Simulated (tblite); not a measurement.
**GFN1-xTB run of C2H4S (SMILES C1CS1)**

We compute a structure relaxation of C2H4S. The job is set up through a Python script.

Program for the calculation: tblite 0.8.0.

14 further runs of the same task are left out: 14 set aside as unsound or not needed.

**What was measured.**

From NIST CCCBDB, for the gas: dipole moment 1.85 D.

The runs below are set against these values where they give the same quantity.

### Step 1. The molecule

C2H4S: 7 atoms, total charge 0, spin state singlet. SMILES: `C1CS1`. The shape is that of a PBE0-D4/def2-TZVP optimisation. The run starts from this shape.

Bond lengths: C1–C2 1.478 Å, C1–S3 1.802 Å, C2–S3 1.802 Å, C1–H4 1.084 Å, C1–H5 1.084 Å, C2–H6 1.084 Å, C2–H7 1.084 Å. Some angles: C1–C2–S3 65.8°, C2–C1–S3 65.8°, C1–S3–C2 48.4°, C1–C2–H6 118.1°, C1–C2–H7 118.1°, S3–C2–H6 115.4°, S3–C2–H7 115.4°, C2–C1–H4 118.1°, C2–C1–H5 118.1°, S3–C1–H4 115.4°.

### Step 2. A structure relaxation at GFN1-xTB

molecule.xyz reads:

```xyz
7

C     -0.515770     0.123480    -0.520180
C      0.600760    -0.036080     0.435470
S     -0.898110    -0.923600     0.895080
H     -0.448740    -0.388430    -1.473330
H     -1.032050     1.076250    -0.547280
H      0.855300     0.806520     1.068140
H      1.438610    -0.658150     0.142080
```

job.py reads:

```python
"""GFN1-xTB geometry optimisation"""
import json
import numpy as np
from tblite.interface import Calculator
from tblite.interface import symbols_to_numbers
from scipy.optimize import minimize

symbols = list(map(str, np.loadtxt("molecule.xyz", skiprows=2, usecols=0, dtype=str, ndmin=1)))
numbers = np.array(symbols_to_numbers(symbols))
positions = np.loadtxt("molecule.xyz", skiprows=2, usecols=(1, 2, 3), ndmin=2) / 0.52917721

tb = Calculator("GFN1-xTB", numbers, positions, charge=0, uhf=0)
tb.set("verbosity", 0)
tb.set("accuracy", 0.01)
last, frames, energies, grads = [None], [], [], []

def fun(x):
    tb.update(x.reshape(-1, 3))
    last[0] = tb.singlepoint(last[0])
    return float(last[0].get('energy')), last[0].get('gradient').ravel()

def show(x):
    e, g = fun(x)
    frames.append(x.reshape(-1, 3).tolist())
    energies.append(e)
    grads.append(g.reshape(-1, 3).tolist())
    print(f"{len(energies) - 1:4d} {e:16.9f} {np.abs(g).max():12.3e} {np.linalg.norm(g):12.3e}")

print("step      energy/Eh       max grad     grad norm")
show(positions.ravel())
opt = minimize(fun, positions.ravel(), jac=True, method="BFGS", callback=show, options={"gtol": 3e-05, "maxiter": 500})
print("converged:", opt.success, "-", opt.message)
fun(opt.x)
res = last[0]
final = opt.x.reshape(-1, 3)
print("final geometry (angstrom)")
for s, p in zip(symbols, final * 0.529177210903):
    print(f"{s:<2} {p[0]:12.6f} {p[1]:12.6f} {p[2]:12.6f}")
print(f"Energy: {res.get('energy') * 2625.4996:.8f} kJ/mol")
eps = np.atleast_2d(res.get("orbital-energies")) * 27.211386
occ = np.atleast_2d(res.get("orbital-occupations"))
filled = occ.sum(axis=0) if eps.shape[0] == 1 else occ[0]
homo = np.nonzero(filled > 0.5)[0].max()
print(f"HOMO {eps[0, homo]:.4f} eV")
if homo + 1 < eps.shape[1]:
    print(f"LUMO {eps[0, homo + 1]:.4f} eV, gap {eps[0, homo + 1] - eps[0, homo]:.4f} eV")
mu = res.get("dipole") * 2.541746
print(f"Dipole moment: {np.linalg.norm(mu):.4f} D, components " + " ".join(f"{c:.4f}" for c in mu))
q = res.get("charges")
print("Charges:", " ".join(f"{s}{i + 1}={c:+.4f}" for i, (s, c) in enumerate(zip(symbols, q))))
out = {k: np.asarray(res.get(k)).tolist() for k in ("energy", "gradient", "charges", "dipole", "orbital-energies", "orbital-occupations")}
out.update(symbols=symbols, positions=(positions * 0.529177210903).tolist(), final=final.tolist(), frames=frames, step_energies=energies, grads=grads, success=bool(opt.success))
json.dump(out, open("results.json", "w"))
```

On the command line:

```sh
python job.py
```

Standard output:

```text
step      energy/Eh       max grad     grad norm
   0    -10.045767416    2.590e-03    5.484e-03
   1    -10.045793411    1.741e-03    4.094e-03
   2    -10.045828610    9.893e-04    2.509e-03
   3    -10.045841041    1.186e-03    2.582e-03
   4    -10.045850687    9.967e-04    2.192e-03
   5    -10.045857321    5.117e-04    1.031e-03
   6    -10.045858549    1.714e-04    3.563e-04
   7    -10.045858719    9.172e-05    2.333e-04
   8    -10.045858794    7.407e-05    1.985e-04
   9    -10.045858886    6.024e-05    1.756e-04
  10    -10.045858948    6.634e-05    1.721e-04
  11    -10.045859001    6.208e-05    1.549e-04
  12    -10.045859037    3.752e-05    1.065e-04
  13    -10.045859053    1.568e-05    4.374e-05
converged: True - Optimization terminated successfully.
final geometry (angstrom)
C     -0.522191     0.119043    -0.517207
C      0.598034    -0.041049     0.441612
S     -0.899125    -0.924645     0.896093
H     -0.452038    -0.380798    -1.476545
H     -1.031814     1.075006    -0.556099
H      0.863679     0.804118     1.066287
H      1.443455    -0.651685     0.145839
Energy: -26375.39892629 kJ/mol
HOMO -10.6239 eV
LUMO -5.9672 eV, gap 4.6567 eV
Dipole moment: 1.5023 D, components 0.8601 0.8845 -0.8572
Charges: C1=+0.0111 C2=+0.0111 S3=-0.1429 H4=+0.0302 H5=+0.0302 H6=+0.0302 H7=+0.0302
```

It took 0.93 s on 1 thread of Arm Neoverse N1, shared host.

Steps, from the record of the run:

```
step  energy from the first frame kept (eV)  largest force (eV/Å)
   0                                 0.0000                0.1543
   1                                -0.0007                0.1095
   2                                -0.0017                0.0707
   3                                -0.0020                0.1036
   4                                -0.0023                0.0871
   5                                -0.0024                0.0314
   6                                -0.0025                0.0099
   7                                -0.0025                0.0062
   8                                -0.0025                0.0064
   9                                -0.0025                0.0038
  10                                -0.0025                0.0040
  11                                -0.0025                0.0037
  12                                -0.0025                0.0025
  13                                -0.0025                0.0014
```

After the run. Bond lengths: C1–C2 1.483 Å, C1–S3 1.797 Å, C2–S3 1.797 Å, C1–H4 1.084 Å, C1–H5 1.084 Å, C2–H6 1.084 Å, C2–H7 1.084 Å. Some angles: C1–C2–S3 65.6°, C2–C1–S3 65.6°, C1–S3–C2 48.8°, C1–C2–H6 118.3°, C1–C2–H7 118.3°, S3–C2–H6 116.2°, S3–C2–H7 116.2°, C2–C1–H4 118.3°, C2–C1–H5 118.3°, S3–C1–H4 116.2°.

### Step 3. What came out

Level: GFN1-xTB.

| quantity | value |
| --- | --- |
| total energy at the end | -10.04586 Eh |
| dipole moment | 1.50 D |
| HOMO energy | -10.62 eV |
| LUMO energy | -5.97 eV |
| HOMO–LUMO gap | 4.66 eV |

At the final geometry: Bond lengths: C1–C2 1.483 Å, C1–S3 1.797 Å, C2–S3 1.797 Å, C1–H4 1.084 Å, C1–H5 1.084 Å, C2–H6 1.084 Å, C2–H7 1.084 Å. Some angles: C1–C2–S3 65.6°, C2–C1–S3 65.6°, C1–S3–C2 48.8°, C1–C2–H6 118.3°, C1–C2–H7 118.3°, S3–C2–H6 116.2°, S3–C2–H7 116.2°, C2–C1–H4 118.3°, C2–C1–H5 118.3°, S3–C1–H4 116.2°. The optimisation took 13 steps and changed the energy by -0.002 eV. Mulliken charges run from -0.14 on S3 to +0.03 on H6. The measured dipole moment is 1.85 D (NIST CCCBDB); the computed value is 0.35 D (19 %) too low.
